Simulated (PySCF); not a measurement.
# BNH3 (SMILES B[NH]) at U-wB97X-V/STO-6G

What is the energy change on altering one bond length of BNH3 at U-wB97X-V/STO-6G? The job is set up through a Python script.

The results are computed with PySCF 2.14.0.

9 further runs of the same task are left out: 9 set aside as unsound or not needed.

### 1 The system as given

BNH3 has 5 atoms, charge 0, and is taken as a doublet. As SMILES, `B[NH]`. The coordinates come from a PBE0-D4/def2-TZVP relaxation.

Bond lengths: B1–N2 1.329 Å, B1–H3 1.210 Å, B1–H4 1.204 Å, N2–H5 0.999 Å. Angles: B1–N2–H5 163.9°, N2–B1–H3 118.8°, N2–B1–H4 121.2°, H3–B1–H4 119.9°.

### 2 The energy at U-wB97X-V/STO-6G

Contents of input.py:

```python
# B[NH]
from pyscf import gto, dft

system = gto.M(
    atom=[
    ('B', (-0.310800, -0.370100, -0.091600)),
    ('N', (0.531200, 0.655200, -0.019800)),
    ('H', (-0.414800, -1.107400, 0.862500)),
    ('H', (-0.964100, -0.573100, -1.081900)),
    ('H', (1.208400, 1.321700, 0.289300)),
],
    max_memory=1860,
    verbose=3,
    basis='sto-6g',
    spin=1,
    charge=0,
)

mf = dft.UKS(system)
mf.xc = 'wb97x-v'
mf.nlcgrids.level = 1
mf.conv_tol = 1e-10
mf.grids.level = 5
mf.kernel()
if not mf.converged:
    mf = mf.newton().run(mf.mo_coeff, mf.mo_occ)

etot = mf.e_tot
print(f'total energy: {etot:.8f} hartree')
```

Run with:

```console
OMP_NUM_THREADS=1 python input.py
```

The program printed:

```text
converged SCF energy = -81.0720186720529  <S^2> = 0.75790564  2S+1 = 2.0078901
total energy: -81.07201867 hartree
```

Run time: 17 s. Hardware: 1 thread of AMD EPYC 9R14 (Zen 4), shared host; peak memory 0.18 GiB.

### 3 The distorted shape at the same level

Contents of calc.py:

```python
from pyscf import gto, dft

system = gto.M(
    atom='''
B     -0.258799    -0.001446    -0.568656
N      0.583201     1.023854    -0.496856
H     -0.414800    -1.107400     0.862500
H     -0.912099    -0.204446    -1.558956
H      1.260401     1.690354    -0.187756
''',
    basis='sto-6g',
    max_memory=1860,
    spin=1,
    verbose=4,
)

mf = dft.UKS(system)
mf.xc = 'wb97x-v'
mf.nlcgrids.level = 1
mf.conv_tol = 1e-10
mf.grids.level = 5
mf.kernel()
if not mf.converged:
    mf = mf.newton().run(mf.mo_coeff, mf.mo_occ)

e_tot = mf.e_tot
print('E = %.10f Eh' % e_tot)
```

Run with:

```console
OMP_NUM_THREADS=1 python calc.py
```

The program printed:

```text
PySCF version 2.14.0

[INPUT] num. atoms = 5
[INPUT] num. electrons = 15
[INPUT] charge = 0
[INPUT] spin (= nelec alpha-beta = 2S) = 1
[INPUT] symmetry False subgroup None
[INPUT] Mole.unit = angstrom
[INPUT] Symbol           X                Y                Z      unit          X                Y                Z       unit  Magmom
[INPUT]  1 B     -0.258799000000  -0.001446000000  -0.568656000000 AA   -0.489059231311  -0.002732543976  -1.074604099091 Bohr   0.0
[INPUT]  2 N      0.583201000000   1.023854000000  -0.496856000000 AA    1.102090165572   1.934803651540  -0.938921763347 Bohr   0.0
[INPUT]  3 H     -0.414800000000  -1.107400000000   0.862500000000 AA   -0.783858396470  -2.092682710343   1.629888782437 Bohr   0.0
[INPUT]  4 H     -0.912099000000  -0.204446000000  -1.558956000000 AA   -1.723617308490  -0.386346947263  -2.945999880247 Bohr   0.0
[INPUT]  5 H      1.260401000000   1.690354000000  -0.187756000000 AA    2.381812697128   3.194306113563  -0.354807418244 Bohr   0.0

nuclear repulsion = 26.0127188773811
number of shells = 9
number of NR pGTOs = 78
number of NR cGTOs = 13
basis = sto-6g
ecp = {}

******** <class 'pyscf.dft.uks.UKS'> ********
method = UKS
initial guess = minao
damping factor = 0
level_shift factor = 0
DIIS = <class 'pyscf.scf.diis.CDIIS'>
diis_start_cycle = 1
diis_space = 8
diis_damp = 0
SCF conv_tol = 1e-10
SCF conv_tol_grad = None
SCF max_cycles = 50
direct_scf = True
direct_scf_tol = 1e-13
number electrons alpha = 8  beta = 7
XC library pyscf.dft.libxc version 7.0.0
    S. Lehtola, C. Steigemann, M. J.T. Oliveira, and M. A.L. Marques.,  SoftwareX 7, 1–5 (2018)
XC functionals = wb97x-v
    N. Mardirossian and M. Head-Gordon.,  Phys. Chem. Chem. Phys. 16, 9904-9924 (2014)
radial grids:
    Treutler-Ahlrichs [JCP 102, 346 (1995); DOI:10.1063/1.469408] (M4) radial grids

becke partition: Becke, JCP 88, 2547 (1988); DOI:10.1063/1.454033
pruning grids: <function nwchem_prune>
grids dens level: 5
symmetrized grids: False
atomic radii adjust function: <function treutler_atomic_radii_adjust>
** Following is NLC and NLC Grids **
NLC functional = wb97x-v
radial grids:
    Treutler-Ahlrichs [JCP 102, 346 (1995); DOI:10.1063/1.469408] (M4) radial grids

becke partition: Becke, JCP 88, 2547 (1988); DOI:10.1063/1.454033
pruning grids: <function nwchem_prune>
grids dens level: 1
symmetrized grids: False
atomic radii adjust function: <function treutler_atomic_radii_adjust>
small_rho_cutoff = 0
Set gradient conv threshold to 1e-05
tot grids = 155896
tot grids = 17720
init E= -80.883695905464
[... the frontier-level lines of each cycle are left out ...]

cycle= 1 E= -80.9022445150866  delta_E= -0.0185  |g|= 0.302  |ddm|= 1.86
cycle= 2 E= -80.882992299129  delta_E= 0.0193  |g|= 0.401  |ddm|= 0.761
cycle= 3 E= -80.9749203022006  delta_E= -0.0919  |g|= 0.0358  |ddm|= 0.408
cycle= 4 E= -80.9778461018495  delta_E= -0.00293  |g|= 0.0149  |ddm|= 0.105
cycle= 5 E= -80.9785119351529  delta_E= -0.000666  |g|= 0.00678  |ddm|= 0.0506
cycle= 6 E= -80.978697687538  delta_E= -0.000186  |g|= 0.00181  |ddm|= 0.0399
cycle= 7 E= -80.9787076568728  delta_E= -9.97e-06  |g|= 0.000925  |ddm|= 0.00577
cycle= 8 E= -80.9787120378827  delta_E= -4.38e-06  |g|= 0.000233  |ddm|= 0.00657
cycle= 9 E= -80.9787122348135  delta_E= -1.97e-07  |g|= 6.93e-05  |ddm|= 0.00127
cycle= 10 E= -80.9787122507533  delta_E= -1.59e-08  |g|= 2.76e-05  |ddm|= 0.000351
cycle= 11 E= -80.9787122547198  delta_E= -3.97e-09  |g|= 1.39e-05  |ddm|= 0.00016
cycle= 12 E= -80.9787122561043  delta_E= -1.38e-09  |g|= 3.95e-06  |ddm|= 0.000132
cycle= 13 E= -80.9787122561654  delta_E= -6.11e-11  |g|= 9.95e-07  |ddm|= 2.41e-05
Extra cycle  E= -80.9787122561671  delta_E= -1.68e-12  |g|= 5.46e-07  |ddm|= 2.21e-06
converged SCF energy = -80.9787122561671  <S^2> = 0.81712985  2S+1 = 2.0660395
E = -80.9787122562 Eh
```

Wall time 20 s (1 thread of AMD EPYC 9R14 (Zen 4), shared host); peak memory 0.18 GiB.

### 4 Results

Level: U-wB97X-V/STO-6G.

| quantity | value |
| --- | --- |
| first shape: total energy | -81.07202 Eh |
| first shape: dipole moment | 1.83 D |
| first shape: HOMO energy (highest over α and β) | -8.39 eV |
| first shape: LUMO energy (lowest over α and β) | 2.20 eV |
| first shape: ⟨S²⟩ | 0.758 |
| distorted shape: total energy | -80.97871 Eh |
| distorted shape: dipole moment | 1.46 D |
| distorted shape: HOMO energy (highest over α and β) | -7.98 eV |
| distorted shape: LUMO energy (lowest over α and β) | 1.80 eV |
| distorted shape: ⟨S²⟩ | 0.817 |
| energy change with the B1–H3 bond stretched from 1.210 to 1.815 Å | 2.539 eV |

In words: With the B1–H3 bond stretched from 1.210 to 1.815 Å the energy rises by 2.54 eV (59 kcal/mol). The first shape isn't relaxed at this level, so the change isn't measured from a minimum. The minimal basis adds a large error of its own. Mulliken charges (distorted shape) run from -0.34 on N2 to +0.23 on H5.
